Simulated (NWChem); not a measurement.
# r2SCAN/aug-cc-pVDZ run of SiH3Cl (SMILES [SiH3]Cl)

Wanted: energy and forces of SiH3Cl. The job is set up through an ASE script.

The calculation is run with NWChem 7.3.0.

### Step 1. The structure to begin with

SiH3Cl: 5 atoms, total charge 0, spin state singlet. As SMILES, `[SiH3]Cl`. Geometry: relaxed at PBE0-D4/def2-TZVP.

Bond lengths: Si1–Cl2 2.054 Å, Si1–H3 1.481 Å, Si1–H4 1.481 Å, Si1–H5 1.481 Å. Angles: Cl2–Si1–H3 108.5°, Cl2–Si1–H4 108.5°, Cl2–Si1–H5 108.5°, H3–Si1–H4 110.4°, H3–Si1–H5 110.4°, H4–Si1–H5 110.4°.

### Step 2. Energy and gradient at r2SCAN/aug-cc-pVDZ

Contents of clh3si.xyz:

```xyz
5

Si    -0.112000     0.018600    -0.030900
Cl     1.838300    -0.513500     0.329900
H     -0.950900    -0.488300     1.079100
H     -0.534700    -0.585700    -1.314900
H     -0.190800     1.495400    -0.104700
```

Contents of run.py:

```python
from ase.io import read
from ase.calculators.nwchem import NWChem

molecule = read('clh3si.xyz')

calc = NWChem(
    label='clh3si',
    theory='dft',
    memory='2200 mb',
    basis='aug-cc-pVDZ',
    basispar='spherical bse',
    dft={'xc': 'r2scan', 'mult': '1', 'grid': 'xfine', 'convergence': 'energy 1e-08', 'iterations': '100', 'mulliken': None},
)
molecule.calc = calc

forces = molecule.get_forces()
e = molecule.get_potential_energy()
print(f"E = {e:.6f} eV")
print("forces (eV/A):")
for s, f in zip(molecule.symbols, forces):
    print(f"{s:2s} {f[0]:10.5f} {f[1]:10.5f} {f[2]:10.5f}")
print("dipole (e A):", molecule.get_dipole_moment().round(4))
```

Started as:

```console
export ASE_NWCHEM_COMMAND="nwchem PREFIX.nwi > PREFIX.nwo"
python run.py
```

Q: Predict the results. Wanted: total energy; dipole moment; HOMO energy; LUMO energy; HOMO–LUMO gap; largest force on an atom.

Computed results:

At r2SCAN/aug-cc-pVDZ:

```
                quantity          value
            total energy  -751.47214 Eh
           dipole moment         1.35 D
             HOMO energy       -8.01 eV
             LUMO energy       -0.70 eV
           HOMO–LUMO gap        7.30 eV
largest force on an atom     0.716 eV/Å
```

Mulliken charges run from -0.41 on Cl2 to +0.10 on Si1; in a basis this large or diffuse they mean little. The largest force is 0.72 eV/Å: the shape isn't a stationary point for this species at this level. Experiment gives 1.31 D for the dipole moment (NIST CCCBDB), so the computed value is 0.04 D (2.9 %) too high.

**Sources of the measured values.**

NIST CCCBDB quotes, for the gas: dipole moment 1.31 D.

Run time: the NWChem run behind this (5 atoms in its input) took 55 s of wall time on one thread of Intel Xeon Platinum 8488C (Sapphire Rapids). The host was shared with other jobs, which can slow a run.
